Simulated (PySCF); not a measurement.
**H2S (hydrogen sulfide): PBE0/SBKJC (core potential)**

What is the energy change on altering one bond length of H2S (hydrogen sulfide) at PBE0/SBKJC (core potential)? The job is set up through a Python script.

Program for the calculation: PySCF 2.14.0.

8 further runs of the same task are left out: 8 set aside as unsound or not needed.

**Measured values to compare with.**

From NIST CCCBDB, for the gas: dipole moment 0.97 D.

How close the calculation comes is told below.

### 1 The molecule

The species is H2S (3 atoms), meant as a singlet with charge 0. As SMILES, `S`. Geometry: relaxed at PBE0-D4/def2-TZVP.

Bond lengths: S1–H2 1.341 Å, S1–H3 1.341 Å. Angles: H2–S1–H3 92.3°.

### 2 A single-point energy at PBE0/SBKJC (core potential)

Contents of calc.py:

```python
# S
from pyscf import gto, dft

molecule = gto.M(
    atom='''
S    0.495500  -0.280600   0.243900
H    0.097900   0.997700   0.162400
H   -0.593400  -0.717100  -0.406300
''',
    basis='sbkjc',
    max_memory=1860,
    spin=0,
    ecp={'S': 'sbkjc'},
    verbose=3,
)

ks = dft.RKS(molecule)
ks.xc = 'pbe0'
ks.grids.level = 5
ks.conv_tol = 1e-10
ks.kernel()
if not ks.converged:
    ks = ks.newton().run(ks.mo_coeff, ks.mo_occ)

e_tot = ks.e_tot
print('Final energy', e_tot)
```

The run is started by

```
$ OMP_NUM_THREADS=1 python calc.py
```

The program printed:

```text
converged SCF energy = -11.2976625399289
Final energy -11.297662539928922
```

Run time: 1.3 s. Hardware: 1 thread of Arm Neoverse V1, shared host; peak memory 0.15 GiB.

### 3 The distorted shape

Contents of input.py:

```python
from pyscf import gto, dft

molecule = gto.M(
    atom='''
S        1.039950      -0.062350       0.569000
H        0.642350       1.215950       0.487500
H       -0.593400      -0.717100      -0.406300
''',
    spin=0,
    basis='sbkjc',
    verbose=3,
    ecp={'S': 'sbkjc'},
    max_memory=1860,
)

mf = dft.RKS(molecule, xc='pbe0')
mf.conv_tol = 1e-10
mf.grids.level = 5
mf.kernel()
if not mf.converged:
    mf = mf.newton().run(mf.mo_coeff, mf.mo_occ)

energy = mf.e_tot
print('E = %.10f Eh' % energy)
```

The run is started by

```
$ OMP_NUM_THREADS=1 python input.py
```

The program printed:

```text
converged SCF energy = -11.2302548544908
E = -11.2302548545 Eh
```

Wall time 1.2 s (1 thread of Arm Neoverse V1, shared host); peak memory 0.15 GiB.

### 4 Summary of results

At PBE0/SBKJC (core potential):

```
                                                         quantity         value
                                        first shape: total energy  -11.29766 Eh
                                       first shape: dipole moment        2.13 D
                                         first shape: HOMO energy      -7.52 eV
                                         first shape: LUMO energy       1.32 eV
                                       first shape: HOMO–LUMO gap       8.84 eV
                                    distorted shape: total energy  -11.23025 Eh
                                   distorted shape: dipole moment        1.84 D
                                     distorted shape: HOMO energy      -7.47 eV
                                     distorted shape: LUMO energy      -2.97 eV
                                   distorted shape: HOMO–LUMO gap       4.50 eV
energy change with the S1–H3 bond stretched from 1.341 to 2.012 Å      1.834 eV
```

**Reading.** With the S1–H3 bond stretched from 1.341 to 2.012 Å the energy rises by 1.83 eV (177 kJ/mol). The first shape isn't relaxed at this level, so the change isn't measured from a minimum. Mulliken charges (first shape) run from -0.13 on S1 to +0.06 on H2; they depend strongly on the basis. Experiment gives 0.97 D for the dipole moment (NIST CCCBDB), so the computed value is 1.16 D (119 %) too high. Mulliken charges (distorted shape) run from -0.16 on S1 to +0.10 on H3; they depend strongly on the basis.
